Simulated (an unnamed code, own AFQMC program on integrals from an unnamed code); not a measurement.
# BSiH₂ (doublet): quantum Monte Carlo beside coupled cluster at scale of all distances = 1.975, cc-pVDZ, part 2 of 2

unnamed code, Gaussian basis, and an in-house AFQMC program on its integrals; all values are calculated; cc-pVDZ, frozen cores.

### Step 12. CCSDT(Q) on ROHF

in.yaml

```yaml
crystal:
  periodic: [false, false, false]
  atoms:
    - {symbol: Si, position_ang: [-0.167877, 0.000001, 0.976218]}
    - {symbol: B, position_ang: [0.174734, -0.000002, -2.867416]}
    - {symbol: H, position_ang: [1.401803, -2.383505, 1.776919]}
    - {symbol: H, position_ang: [1.401805, 2.383507, 1.776915]}
basis:
  gaussian: {orbitals: cc-pVDZ}
magnetization: {spin_polarized: false, initial_magnetization: 1}
correlation: {method: ccsdt_q, electrons: outside_noble_gas}
```

Command:

```sh
dft run in.yaml --threads 1 --pin off --events-out ev --progress --plain --max-ram 1382MiB
```

The log of the run, cut to the lines that bear on the results:

```text
Functional definition: HF
  name "HF"
  cite "Fock, Z. Phys. 61, 126 (1930) doi:10.1007/BF01340294"
  parent pbe
[...]
745 factors; integrals over basis functions are off by at most 1.6e-7 eV
[...]
mean field -8551.54366121 eV, -314.2634331050 hartree, gradient 2.8e-6 eV, S^2 0.750000; 15 other end points of the search recorded, 0 dependent functions left out
[...]
determinant -8551.54366121 eV, -314.2634331050 hartree, with singles and doubles -8558.49946038 eV, -314.5190540097 hartree
determinant -8551.34643208 eV, -314.2561850680 hartree, with singles and doubles -8558.37890449 eV, -314.5146236623 hartree
determinant -8551.34088461 eV, -314.2559812023 hartree, with singles and doubles -8558.37780913 eV, -314.5145834087 hartree
determinant -8550.09628918 eV, -314.2102431641 hartree, with singles and doubles -8557.39134382 eV, -314.4783314771 hartree
[...]
determinant -8551.54366121 eV, -314.2634331050 hartree, with singles and doubles -8558.51869210 eV, -314.5197607624 hartree
determinant -8551.34643208 eV, -314.2561850680 hartree, with singles and doubles -8558.38956907 eV, -314.5150155785 hartree
determinant -8551.34088461 eV, -314.2559812023 hartree, with singles and doubles -8558.38754497 eV, -314.5149411942 hartree
[...]
unrestricted determinant -8554.94490594 eV, -314.3884265435 hartree, S^2 2.5727
6 core orbitals not correlated: weight in the atoms' cores, before any rotation towards them, 1.000 or more for the frozen orbitals, at most 0.000 for the correlated occupied ones
reference -8551.54366121 eV, -314.2634331050 hartree; 5, 4 occupied and 31, 32 virtual orbitals, 745 factors
second order -4.36048638 eV of doubles, -0.05703183 eV of singles
cycle   1  -5.54908554 eV  change    -1.1e0 eV  update   2.1e-1
[...]
cycle   5  -7.48547856 eV  change    2.5e-7 eV  update   9.7e-7
perturbative correction 0.07951354 eV, 0.0029220686 hartree
Total energy: -8558.94962624 eV, -314.5355972997 hartree
```

Wall time 56 s (1 thread of Arm Neoverse V2, shared host); peak memory 0.5 GiB.

From the report: correlation -7.4060 eV; T1 0.076; largest double amplitude 0.33.

### Step 13. Phaseless AFQMC, CISD trial on ROHF

It reads the integrals that the CCSD(T) run on this determinant wrote.

Command:

```sh
afqmc ham --method phaseless --trial cisd --walkers 60 --populations 1 --least-time 40 --time-step 0.005 --steps-per-block 50 --equilibration-blocks 40 --max-blocks 300 --target-error 0.00072 --factor-cut 1e-05 --start spin_pure --seed 5635 --release-times 0.24,0.51,0.99,1.62,2.4 --release-step 0.03 --release-every 4 --taylor-order 6
```

The log of the run:

```text
orbitals 36  electrons 5 4  factors 215 of 406
reference energy -314.26343373 Eh
CCSD correlation -0.25632336 Eh in 45 cycles, weight of the determinant in the CISD state 0.5802
energy of the start -314.519757 Eh
 block  time / (1/Eh)  mean weight  energy / Eh
     1     0.250  0.9999  -314.513021
     2     0.500  0.9991  -314.510082
     3     0.750  1.0012  -314.509971
     4     1.000  1.0010  -314.510521
     5     1.250  0.9997  -314.511923
     6     1.500  1.0005  -314.510760
     7     1.750  0.9990  -314.511150
     8     2.000  1.0004  -314.511816
     9     2.250  1.0010  -314.521188
    10     2.500  1.0001  -314.525891
    17     4.250  1.0007  -314.531189
    25     6.250  1.0007  -314.528955
    33     8.250  0.9999  -314.531149
    41    10.250  1.0013  -314.518283
    49    12.250  0.9989  -314.516264
    57    14.250  0.9981  -314.515990
    65    16.250  1.0023  -314.538066
    73    18.250  1.0011  -314.532052
    81    20.250  1.0003  -314.536180
    89    22.250  0.9996  -314.515336
    97    24.250  1.0005  -314.523341
   105    26.250  1.0020  -314.540368
   113    28.250  0.9987  -314.565918
   121    30.250  1.0004  -314.540301
   129    32.250  0.9998  -314.522163
   137    34.250  0.9992  -314.519804
   145    36.250  1.0003  -314.511474
   153    38.250  1.0014  -314.498033
   161    40.250  0.9988  -314.505634
   169    42.250  0.9921  -314.490513
   177    44.250  1.0016  -314.515084
   185    46.250  1.0004  -314.515263
   193    48.250  1.0006  -314.521546
   201    50.250  1.0008  -314.516200
   209    52.250  0.9990  -314.527592
   217    54.250  1.0003  -314.514237
   225    56.250  1.0011  -314.516925
   233    58.250  0.9982  -314.528806
   241    60.250  0.9997  -314.511504
   249    62.250  0.9982  -314.515610
   257    64.250  0.9979  -314.522774
   265    66.250  0.9989  -314.522988
   273    68.250  0.9926  -314.529329
   281    70.250  0.9991  -314.522168
   289    72.250  0.9994  -314.509259
   297    74.250  0.9994  -314.535917
   305    76.250  1.0007  -314.538418
   313    78.250  1.0008  -314.530135
   321    80.250  1.0017  -314.527393
   329    82.250  1.0003  -314.516912
   337    84.250  1.0007  -314.509163
blocks merged  error / Eh  count
     1  0.000647  300
     2  0.000835  150
     4  0.001057  75
     8  0.001274  37
    16  0.001559  18
    32  0.001681  9
released: time / (1/Eh)  energy / Eh  error  mean overlap
  0.24  -314.522448  0.001718  1.0045
  0.51  -314.523215  0.001455  1.0071
  0.99  -314.525227  0.001444  1.0157
  1.62  -314.527261  0.001312  1.0192
  2.40  -314.530054  0.002821  1.0115
energy -314.522756 +/- 0.001559 Eh
```

Hardware: 1 thread of Arm Neoverse V2, shared host.

Energy -8558.6002 ± 0.0424 eV. Caveats: constraint bias not in the error; error above the target.

### Step 14. Phaseless AFQMC, single-determinant trial on ROHF

It reads the integrals that the CCSD(T) run on this determinant wrote.

Command:

```sh
afqmc ham --method phaseless --trial hf --walkers 120 --populations 1 --least-time 40 --time-step 0.005 --steps-per-block 20 --equilibration-blocks 160 --max-blocks 600 --target-error 0.00216 --factor-cut 1e-05 --start spin_pure --seed 455 --taylor-order 6
```

The log of the run:

```text
orbitals 36  electrons 5 4  factors 215 of 406
reference energy -314.26343373 Eh
CCSD correlation -0.25632336 Eh in 45 cycles, weight of the determinant in the CISD state 0.5802
energy of the start -314.263434 Eh
 block  time / (1/Eh)  mean weight  energy / Eh
     1     0.100  1.0000  -314.283982
     2     0.200  1.0006  -314.302346
     3     0.300  1.0004  -314.318492
     4     0.400  0.9993  -314.330050
     5     0.500  0.9998  -314.340852
     6     0.600  1.0001  -314.351451
     7     0.700  1.0010  -314.361092
     8     0.800  1.0009  -314.371992
     9     0.900  1.0005  -314.381200
    10     1.000  0.9991  -314.380390
    20     2.000  1.0009  -314.449242
    39     3.900  0.9997  -314.496692
    58     5.800  1.0016  -314.481524
    77     7.700  1.0003  -314.529568
    96     9.600  1.0006  -314.540940
   115    11.500  0.9999  -314.510209
   134    13.400  0.9990  -314.457499
   153    15.300  1.0001  -314.504650
   172    17.200  0.9998  -314.452576
   191    19.100  1.0005  -314.485064
   210    21.000  1.0016  -314.485421
   229    22.900  1.0029  -314.492355
   248    24.800  1.0023  -314.477624
   267    26.700  1.0007  -314.458163
   286    28.600  1.0000  -314.475475
   305    30.500  1.0001  -314.479408
   324    32.400  1.0001  -314.465758
   343    34.300  1.0031  -314.491337
   362    36.200  1.0007  -314.521396
   381    38.100  0.9995  -314.488922
   400    40.000  0.9972  -314.491672
   419    41.900  1.0020  -314.490172
   438    43.800  0.9994  -314.509391
   457    45.700  0.9917  -314.470003
   476    47.600  0.9991  -314.588005
   495    49.500  0.9933  -314.453854
   514    51.400  1.0000  -314.519484
   533    53.300  1.0009  -314.470470
   552    55.200  1.0005  -314.514894
   571    57.100  0.9992  -314.459334
   590    59.000  1.0012  -314.454947
   609    60.900  1.0008  -314.476058
   628    62.800  1.0006  -314.460497
   647    64.700  1.0008  -314.464503
   666    66.600  1.0015  -314.469534
   685    68.500  0.9931  -314.470099
   704    70.400  1.0000  -314.487096
   723    72.300  0.9998  -314.466990
   742    74.200  1.0000  -314.461032
blocks merged  error / Eh  count
     1  0.001064  600
     2  0.001345  300
     4  0.001688  150
     8  0.002023  75
    16  0.002322  37
    32  0.002647  18
    64  0.002811  9
energy -314.479021 +/- 0.002647 Eh
```

Hardware: 1 thread of Arm Neoverse V2, shared host.

Energy -8557.4101 ± 0.0720 eV. Caveats: constraint bias not in the error.

### Step 15. All levels side by side

On the UHF determinant, counted from CCSDT(Q) (a yardstick, not exact):

| level | energy (eV) | from CCSDT(Q) (meV) | statistical error (meV) |
| --- | --- | --- | --- |
| HF | -8554.9449 | +3965.3 |  |
| MP2 | -8557.2911 | +1619.1 |  |
| CCSD | -8558.5941 | +316.1 |  |
| CCSD(T) | -8558.7085 | +201.7 |  |
| CCSDT(Q) | -8558.9102 | 0.0 |  |
| Phaseless AFQMC, CISD trial, step 0.005, 60 walkers | -8558.8655 | +44.7 | 19.2 |

On the ROHF determinant, counted from CCSDT(Q) (a yardstick, not exact):

| level | energy (eV) | from CCSDT(Q) (meV) | statistical error (meV) |
| --- | --- | --- | --- |
| HF | -8551.5437 | +7405.9 |  |
| MP2 | -8555.9611 | +2988.5 |  |
| CCSD | -8558.5187 | +431.0 |  |
| CCSD(T) | -8558.9610 | -11.4 |  |
| CCSDT(Q) | -8558.9496 | 0.0 |  |
| Phaseless AFQMC, CISD trial, step 0.005, 60 walkers | -8558.6002 | +349.4 | 42.4 |
| Phaseless AFQMC, single-determinant trial, step 0.005, 120 walkers | -8557.4101 | +1539.5 | 72.0 |

The functionals' totals stand on their own zeros and serve differences with other points: PBE -8568.039 eV; r2SCAN -8572.002 eV; PBE0 -8568.732 eV; B3LYP -8574.110 eV; wB97M-V -8571.882 eV; B2PLYP -8568.934 eV.

### Step 16. What came out

The summary covers parts 1 to 2.

```
                                                       quantity               value
                                   CCSD(T) on UHF from CCSDT(Q)          +201.7 meV
               Phaseless AFQMC, CISD trial on UHF from CCSDT(Q)    +44.7 ± 19.2 meV
                                  CCSD(T) on ROHF from CCSDT(Q)           -11.4 meV
              Phaseless AFQMC, CISD trial on ROHF from CCSDT(Q)   +349.4 ± 42.4 meV
Phaseless AFQMC, single-determinant trial on ROHF from CCSDT(Q)  +1539.5 ± 72.0 meV
```

What this shows: On UHF the phaseless walk with the CISD trial lies +44.7 meV from CCSDT(Q), within three error bars. On ROHF the phaseless walk with the CISD trial lies +349.4 meV from CCSDT(Q), 8 times its error bar. A single-determinant trial moves the result by +1190.1 meV. Error bars are statistical and leave out the constraint, the time step and what remains of the start.
